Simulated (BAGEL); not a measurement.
**C2H2F2 (vinylidene fluoride): B3LYP/aug-cc-pVDZ (density fitting with qzvpp-jkfit)**

What is the energy change on altering one bond length of C2H2F2 (vinylidene fluoride) at B3LYP/aug-cc-pVDZ (density fitting with qzvpp-jkfit)? 

The calculation is run with BAGEL 1.2.2.

**The experiment to reproduce.**

NIST CCCBDB quotes, for the gas: dipole moment 1.38 D.

The results are compared with them further down.

### 1 The structure to begin with

C2H2F2: 6 atoms, total charge 0, spin state singlet. SMILES: `C=C(F)F`. Geometry: relaxed at PBE0-D4/def2-TZVP.

Bond lengths: C1–C2 1.315 Å, C2–F3 1.313 Å, C2–F4 1.313 Å, C1–H5 1.079 Å, C1–H6 1.079 Å. Angles: C1–C2–F3 125.2°, C1–C2–F4 125.2°, F3–C2–F4 109.6°, C2–C1–H5 119.7°, C2–C1–H6 119.7°, H5–C1–H6 120.6°.

### 2 The energy at B3LYP/aug-cc-pVDZ (density fitting with qzvpp-jkfit)

File input.json:

```json
{ "bagel": [

{
  "title": "molecule",
  "basis": "aug-cc-pvdz.json",
  "df_basis": "qzvpp-jkfit",
  "angstrom": true,
  "geometry": [
    { "atom": "C", "xyz": [   -0.115900,    0.471000,   -0.544400 ] },
    { "atom": "C", "xyz": [    0.105000,   -0.394600,    0.420100 ] },
    { "atom": "F", "xyz": [   -0.454900,   -0.363600,    1.607600 ] },
    { "atom": "F", "xyz": [    0.919200,   -1.422100,    0.343000 ] },
    { "atom": "H", "xyz": [    0.394200,    0.360600,   -1.488400 ] },
    { "atom": "H", "xyz": [   -0.805600,    1.284800,   -0.384200 ] }
  ]
},
{
  "title": "ks",
  "xc_func": "b3lyp"
},
{
  "title": "print",
  "file": "orbitals.molden",
  "orbitals": true
}

]}
```

The basis set aug-cc-pVDZ is read from a file made from the Basis Set Exchange's data (not shown).

On the command line:

```console
$ BAGEL_NUM_THREADS=1 BAGEL input.json > input.out
```

Standard output:

```text
* using 1 threads per process

  ===============================================================
  ===============================================================

  *** Geometry ***

  { "atom" : "C", "xyz" : [     -0.219019,      0.890061,     -1.028767 ] },
  { "atom" : "C", "xyz" : [      0.198421,     -0.745686,      0.793874 ] },
  { "atom" : "F", "xyz" : [     -0.859636,     -0.687104,      3.037924 ] },
  { "atom" : "F", "xyz" : [      1.737036,     -2.687380,      0.648176 ] },
  { "atom" : "H", "xyz" : [      0.744930,      0.681435,     -2.812668 ] },
  { "atom" : "H", "xyz" : [     -1.522363,      2.427920,     -0.726033 ] },

  Number of auxiliary basis functions:      340

  Since a DF basis is specified, we compute 2- and 3-index integrals:
    o Being stored without compression. Storage requirement is 0.033 GB

  Number of basis functions:      110
  Number of electrons      :       32

    * METHOD: MOLECULE                             0.14

  *** Kohn-Sham DFT ***

    * Removing 9846 points whose weight is below 1.00e-10
    * Grid points: 79590

  === Nuclear Repulsion ===
   118.2531916271

       - DIIS with orbital gradients will be used.

  === KS iteration (b3lyp / aug-cc-pvdz.json) ===
      0       -245.83739898          0.10301910           0.28
      1       -187.31599950          0.15614357           0.28
      2       -243.38781992          0.14029707           0.28
      3       -266.61462558          0.09072533           0.28
      4       -270.08554908          0.10685949           0.28
      5       -268.95594327          0.11279501           0.28
      6       -276.19640547          0.03846194           0.29
      7       -271.94314675          0.08643721           0.28
      8       -276.88000209          0.01947424           0.28
      9       -277.09441475          0.00390721           0.28
     10       -277.10182101          0.00147733           0.28
     11       -277.10273950          0.00056658           0.28
     12       -277.10280363          0.00038035           0.28
     13       -277.10287771          0.00002051           0.28
     14       -277.10287770          0.00001741           0.28
     15       -277.10287789          0.00000204           0.28
     16       -277.10287789          0.00000064           0.29
     17       -277.10287790          0.00000029           0.28
     18       -277.10287790          0.00000007           0.28
     19       -277.10287790          0.00000005           0.28
     20       -277.10287790          0.00000001           0.28
     21       -277.10287790          0.00000000           0.28
    * SCF iteration converged.

    * Permanent dipole moment:
           (    0.082872,    -0.324654,     0.361786) a.u.

    * METHOD: KS                                   6.65

    * METHOD: PRINT                                0.03

  ===============================================================
```

It took 7.2 s on 1 thread of Arm Neoverse V1, shared host; peak memory 0.41 GiB.

### 3 The distorted shape

File input.json:

```json
{ "bagel": [

{
  "title": "molecule",
  "basis": "aug-cc-pvdz.json",
  "df_basis": "qzvpp-jkfit",
  "angstrom": "true",
  "geometry": [
    { "atom": "C", "xyz": [    0.052064,    0.461700,   -0.900636 ] },
    { "atom": "C", "xyz": [    0.272964,   -0.403900,    0.063864 ] },
    { "atom": "F", "xyz": [   -0.454900,   -0.363600,    1.607600 ] },
    { "atom": "F", "xyz": [    1.087164,   -1.431400,   -0.013236 ] },
    { "atom": "H", "xyz": [    0.562164,    0.351300,   -1.844636 ] },
    { "atom": "H", "xyz": [   -0.637636,    1.275500,   -0.740436 ] }
  ]
},
{
  "title": "ks",
  "xc_func": "b3lyp"
},
{
  "title": "print",
  "file": "orbitals.molden",
  "orbitals": "true"
}

]}
```

The basis set aug-cc-pVDZ is read from a file made from the Basis Set Exchange's data (not shown).

On the command line:

```console
$ BAGEL_NUM_THREADS=1 BAGEL input.json > input.out
```

Standard output:

```text
* using 1 threads per process

  ===============================================================
  ===============================================================

  *** Geometry ***

  { "atom" : "C", "xyz" : [      0.098387,      0.872487,     -1.701955 ] },
  { "atom" : "C", "xyz" : [      0.515827,     -0.763260,      0.120685 ] },
  { "atom" : "F", "xyz" : [     -0.859636,     -0.687104,      3.037924 ] },
  { "atom" : "F", "xyz" : [      2.054442,     -2.704954,     -0.025012 ] },
  { "atom" : "H", "xyz" : [      1.062336,      0.663861,     -3.485857 ] },
  { "atom" : "H", "xyz" : [     -1.204957,      2.410346,     -1.399221 ] },

  Number of auxiliary basis functions:      340

  Since a DF basis is specified, we compute 2- and 3-index integrals:
    o Being stored without compression. Storage requirement is 0.033 GB

  Number of basis functions:      110
  Number of electrons      :       32

    * METHOD: MOLECULE                             0.15

  *** Kohn-Sham DFT ***

    * Removing 9324 points whose weight is below 1.00e-10
    * Grid points: 80112

  === Nuclear Repulsion ===
   108.6187861241

       - DIIS with orbital gradients will be used.

  === KS iteration (b3lyp / aug-cc-pvdz.json) ===
      0       -248.09341553          0.09515483           0.29
      1       -189.99192088          0.15330595           0.29
      2       -244.24888487          0.14149613           0.28
      3       -266.38240819          0.08550219           0.28
      4       -271.99798593          0.09501184           0.29
      5       -272.95400035          0.08773925           0.28
      6       -273.11065900          0.08644875           0.28
      7       -213.38711630          0.23290446           0.28
      8       -264.42006266          0.12864670           0.28
      9       -276.24335974          0.03595566           0.29
     10       -276.58010392          0.02445629           0.29
     11       -277.01802959          0.00738270           0.28
     12       -277.05098008          0.00092246           0.28
     13       -277.05113351          0.00091056           0.28
     14       -277.05166011          0.00020146           0.29
     15       -277.05167621          0.00012104           0.28
     16       -277.05168485          0.00001997           0.28
     17       -277.05168506          0.00000518           0.28
     18       -277.05168507          0.00000303           0.28
     19       -277.05168507          0.00000084           0.29
     20       -277.05168507          0.00000021           0.28
     21       -277.05168507          0.00000005           0.28
     22       -277.05168507          0.00000005           0.29
     23       -277.05168507          0.00000001           0.29
    * SCF iteration converged.

    * Permanent dipole moment:
           (   -0.196837,    -0.390037,     1.090821) a.u.

    * METHOD: KS                                   7.30

    * METHOD: PRINT                                0.03

  ===============================================================
```

Run time: 7.8 s. Hardware: 1 thread of Arm Neoverse V1, shared host; peak memory 0.41 GiB.

### 4 Summary of results

Level: B3LYP/aug-cc-pVDZ (density fitting with qzvpp-jkfit).

| quantity | value |
| --- | --- |
| first shape: total energy | -277.10288 Eh |
| first shape: dipole moment | 1.25 D |
| first shape: HOMO energy | -7.58 eV |
| first shape: LUMO energy | -0.23 eV |
| first shape: HOMO–LUMO gap | 7.35 eV |
| distorted shape: total energy | -277.05169 Eh |
| distorted shape: dipole moment | 2.99 D |
| distorted shape: HOMO energy | -8.44 eV |
| distorted shape: LUMO energy | -1.96 eV |
| distorted shape: HOMO–LUMO gap | 6.48 eV |
| energy change with the C2–F3 bond stretched from 1.313 to 1.707 Å | 1.393 eV |

What this shows: With the C2–F3 bond stretched from 1.313 to 1.707 Å the energy rises by 1.39 eV (134 kJ/mol). The first shape isn't relaxed at this level, so the change isn't measured from a minimum. The measured dipole moment is 1.38 D (NIST CCCBDB); the computed value is 0.13 D (9 %) too low.
